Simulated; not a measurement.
# AlBH+ (triplet): wave-function methods side by side, def2-QZVPP

Aim: climb from Hartree-Fock through coupled cluster for AlBH+ (triplet) at one geometry and basis, and see what each rung misses.

The runs use an electronic-structure code, Gaussian basis; def2-QZVPP, core rule «outside noble gas», up to 6 orbitals frozen.

Plan: UHF; ROHF; CCSD(T) on UHF.

## (1) What is computed

The geometry is a PBE0/def2-TZVP stationary point (not a proven minimum) of the parent state, kept for this charge and spin.

3 atoms, charge 1, spin multiplicity 3.

Atoms are counted from 1 here; the program's logs count them from 0.

Bond lengths: B1–Al2 1.937 Å, Al2–H3 1.577 Å. Angles: B1–Al2–H3 180.0°.

In the tables R marks a restricted open-shell determinant and U an unrestricted one; energies count from the table's Hartree-Fock row.

## (2) UHF

The input, in.yaml:

```yaml
crystal:
  periodic: [false, false, false]
  atoms:
    - {symbol: B, position_ang: [0.000000, 0.000000, 1.817000]}
    - {symbol: Al, position_ang: [0.000000, 0.000000, -0.120000]}
    - {symbol: H, position_ang: [0.000000, 0.000000, -1.697000]}
basis:
  gaussian: {orbitals: "def2-QZVPP.json"}
total_charge: 1
magnetization: {spin_polarized: true, initial_magnetization: 2}
hamiltonian: {xc: hf}
output: {orbitals: {seedname: orbitals}}
```

Run with:

```bash
$ dft run in.yaml --threads 1 --pin off --events-out ev --progress --plain --max-ram 2393MiB
```

The log of the run:

```text
Functional definition: HF
  name "HF"
  cite "Fock, Z. Phys. 61, 126 (1930) doi:10.1007/BF01340294"
  parent pbe
  exchange = exact_x
  correlation = 0
760 factors; their error is unknown
mean field evaluation 1: about -7258.2217 eV, gradient 7.8e0 eV
mean field evaluation 2: about -7259.1712 eV, gradient 3.7e0 eV
mean field evaluation 4: about -7259.6064 eV, gradient 7.3e-1 eV
mean field evaluation 8: about -7259.6291 eV, gradient 5.8e-2 eV
mean field evaluation 16: about -7258.7769 eV, gradient 4.4e0 eV
mean field evaluation 32: about -7258.2151 eV, gradient 1.9e-1 eV
mean field -7259.66318903 eV, -266.7877014205 hartree, gradient 1.4e-5 eV, S^2 2.006668; 0 other end points of the search recorded, 0 dependent functions left out
reference -7259.66318903 eV, -266.7877014205 hartree; 10, 8 occupied and 147, 149 virtual orbitals, 760 factors
Total energy: -7259.66318903 eV, -266.7877014205 hartree
```

Wall time 2.4 s (1 thread of Arm Neoverse V2, shared host).

From the report: ⟨S²⟩ of the determinant 2.007 (pure triplet: 2.00).

## (3) ROHF

Changes to in.yaml since step 2:

```diff
@@ -9,3 +9,3 @@
 total_charge: 1
-magnetization: {spin_polarized: true, initial_magnetization: 2}
+magnetization: {spin_polarized: false, initial_magnetization: 2}
 hamiltonian: {xc: hf}
```

Launched as before.

The log of the run:

```text
Functional definition: HF
  name "HF"
  cite "Fock, Z. Phys. 61, 126 (1930) doi:10.1007/BF01340294"
  parent pbe
  exchange = exact_x
  correlation = 0
760 factors; their error is unknown
mean field evaluation 1: about -7258.1252 eV, gradient 8.7e0 eV
mean field evaluation 2: about -7259.1582 eV, gradient 4.0e0 eV
mean field evaluation 4: about -7259.5609 eV, gradient 5.9e-1 eV
mean field evaluation 8: about -7259.5685 eV, gradient 1.2e-1 eV
mean field evaluation 16: about -7259.3734 eV, gradient 4.4e0 eV
mean field -7259.60284348 eV, -266.7854837623 hartree, gradient 2.6e-5 eV, S^2 2.000000; 0 other end points of the search recorded, 0 dependent functions left out
reference -7259.60284348 eV, -266.7854837623 hartree; 10, 8 occupied and 147, 149 virtual orbitals, 760 factors
Total energy: -7259.60284348 eV, -266.7854837623 hartree
```

Wall time 1.4 s (1 thread of Arm Neoverse V2, shared host).

## (4) CCSD(T) on UHF

Changes to in.yaml since step 3:

```diff
@@ -9,4 +9,3 @@
 total_charge: 1
-magnetization: {spin_polarized: false, initial_magnetization: 2}
-hamiltonian: {xc: hf}
-output: {orbitals: {seedname: orbitals}}
+magnetization: {spin_polarized: true, initial_magnetization: 2}
+correlation: {method: ccsd_t, electrons: outside_noble_gas}
```

Run with:

```bash
$ dft run in.yaml --threads 4 --pin off --events-out ev --progress --plain --max-ram 9574MiB
```

The log of the run:

```text
Functional definition: HF
  name "HF"
  cite "Fock, Z. Phys. 61, 126 (1930) doi:10.1007/BF01340294"
  parent pbe
  exchange = exact_x
  correlation = 0
932 factors; integrals over basis functions are off by at most 1.0e-3 eV
mean field evaluation 1: about -7258.2542 eV, gradient 7.8e0 eV
mean field evaluation 2: about -7258.2553 eV, gradient 7.8e0 eV
mean field evaluation 4: about -7259.5693 eV, gradient 1.5e0 eV
mean field evaluation 8: about -7259.6623 eV, gradient 1.6e-1 eV
mean field evaluation 16: about -7259.6384 eV, gradient 7.4e-1 eV
mean field evaluation 32: about -7259.5308 eV, gradient 2.0e0 eV
mean field evaluation 64: about -7258.2160 eV, gradient 4.9e-4 eV
mean field evaluation 96: about -7258.2160 eV, gradient 7.3e-5 eV
mean field -7259.66339778 eV, -266.7877090917 hartree, gradient 3.7e-6 eV, S^2 2.006668; 5 other end points of the search recorded, 0 dependent functions left out
determinant -7259.66339778 eV, -266.7877090917 hartree, with singles and doubles -7262.99791602 eV, -266.9102503770 hartree
determinant -7258.21604094 eV, -266.7345197089 hartree, with singles and doubles -7261.68828079 eV, -266.8621221700 hartree
6 core orbitals not correlated: weight in the atoms' cores, before any rotation towards them, 1.000 or more for the frozen orbitals, at most 0.000 for the correlated occupied ones
reference -7259.66339778 eV, -266.7877090917 hartree; 4, 2 occupied and 147, 149 virtual orbitals, 932 factors
second order -2.55482518 eV of doubles, -0.00000000 eV of singles
cycle   1  -3.18486383 eV  change   -2.6e-1 eV  update   2.4e-2
cycle   2  -3.20068183 eV  change   -1.6e-2 eV  update   7.1e-3
cycle   3  -3.20629032 eV  change   -5.6e-3 eV  update   3.7e-3
cycle   4  -3.21002007 eV  change   -3.7e-3 eV  update   1.8e-3
cycle   5  -3.21133474 eV  change   -1.3e-3 eV  update   7.9e-4
cycle   6  -3.21141505 eV  change   -8.0e-5 eV  update   2.5e-4
cycle   7  -3.21145072 eV  change   -3.6e-5 eV  update   8.7e-5
cycle   8  -3.21146221 eV  change   -1.1e-5 eV  update   3.9e-5
cycle   9  -3.21145756 eV  change    4.6e-6 eV  update   1.9e-5
cycle  10  -3.21145568 eV  change    1.9e-6 eV  update   9.0e-6
cycle  11  -3.21145761 eV  change   -1.9e-6 eV  update   3.5e-6
perturbative correction -0.09974444 eV, -0.0036655407 hartree
Total energy: -7262.97459983 eV, -266.9093935229 hartree
```

Wall time 11 s (4 threads of Arm Neoverse V2, shared host); peak memory 1.5 GiB.

From the report: ⟨S²⟩ of the determinant 2.007 (pure triplet: 2.00); correlation -3.3112 eV; T1 0.023; largest double amplitude 0.06.

## (5) All levels against the top one

No level here is safe as a reference; UCCSD(T) serves as a yardstick only. 

Differences are taken before rounding.

```tsv
method	energy from the lowest RHF (meV)	from UCCSD(T) (meV)	time
RHF	0.0	+3371.8	
UHF	-60.6	+3311.2	
UMP2	-2615.4	+756.4	
UCCSD	-3272.0	+99.7	
UCCSD(T)	-3371.8	0	11 s
```

## (6) What came out

```
                     quantity       value
UCCSD(T) below the RHF energy  -3.3718 eV
           UMP2 from UCCSD(T)  +756.4 meV
```
